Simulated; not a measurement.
Corundum Cr₂O₃ was calculated with LDA (plane waves, PAW).

Settings: plane-wave cutoff 520 eV, 8×8×8 k mesh, Fermi–Dirac smearing 0.01 eV, spin-polarised with opposed moments, scalar-relativistic PAW data made under PBE.

The cell is scaled about its equilibrium volume:

Shape and atoms are relaxed at each volume.

```json
[
 {"V (Å³/atom)": "8.506", "P (GPa)": "9.21", "direct gap at Γ (eV)": "0.620", "c (Å)": "13.811", "a (Å)": "4.619"},
 {"V (Å³/atom)": "8.683", "P (GPa)": "4.48", "direct gap at Γ (eV)": "0.789", "c (Å)": "13.785", "a (Å)": "4.671"},
 {"V (Å³/atom)": "8.860", "P (GPa)": "0.00", "direct gap at Γ (eV)": "0.931", "c (Å)": "13.778", "a (Å)": "4.720"},
 {"V (Å³/atom)": "9.037", "P (GPa)": "-4.21", "direct gap at Γ (eV)": "1.050", "c (Å)": "13.787", "a (Å)": "4.765"},
 {"V (Å³/atom)": "9.214", "P (GPa)": "-8.12", "direct gap at Γ (eV)": "1.153", "c (Å)": "13.808", "a (Å)": "4.808"}
]
```

A straight line through the gaps at Γ against ln V gives a volume deformation potential dE_g(Γ)/d ln V of 6.6 eV: the gap at Γ narrows under compression.

Measured, for comparison: band gap 3.3 ± 0.1 eV (temperature not stated, no zero-point or thermal correction, middle of the range; as tabulated in Medasani et al. (2019), arXiv:1904.04625).

Note: without U or exact exchange, gaps and moments of open d shells tend to come out too small; the bulk modulus comes from volumes at which shape and atoms were relaxed.

The program is a quantum-chemistry and plane-wave code.
